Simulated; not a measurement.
CaH$_{2}$O$_{2}$ in space group P-3m1 (No. 164; Ca on 1a, H on 2d, O on 2d), DFT-LDA with PAW potentials, all energies at zero smearing, with the estimated change up to a 700 eV cutoff added, with one set of potentials and settings (totals compare only within such a set). Cell of 5 atoms (1 Ca, 2 H, 2 O): -2919.095 eV.

| element | reference phase | E (eV/atom) |
|---|---|---|
| Ca | Fm-3m, 1 atoms in the cell | -1772.6031 |
| H | Cmce, 4 atoms in the cell | -15.5386 |
| O | C2/m, 4 atoms in the cell, spin-polarised | -552.6518 |

Formation energy per atom, worked out: (-2919.095 − 1×(-1772.6031) − 2×(-15.5386) − 2×(-552.6518))/5 = -2.022 eV/atom (-195 kJ per mol of atoms), at 0 K, without zero-point energy or fitted corrections.

Measured, for comparison: ΔH_f (eV/atom) -2.04 [room temperature; 298 K; as given in Amanda Wang, Ryan Kingsbury, Matthew McDermott et al., Scientific Reports (2021), doi:10.1038/s41598-021-94550-5] against -2.02. The calculation is for a static lattice.

The workflow started from a Materials Project entry (that database holds measured and hypothetical structures alike); the Crystallography Open Database files this formula in space group No. 164, but the cells were not matched. Its standing as an ambient phase is unchecked. The cell was relaxed with LDA under the symmetry of its start; whether a distortion lowers the energy is not shown. A crystal of weakly bound layers computed without a dispersion correction: the cell and the soft elastic constants depend strongly on that. The references are the lowest solids computed at this level, not always the standard phases (solids in place of the gases).

Potentials: the later of the program's two PAW sets.
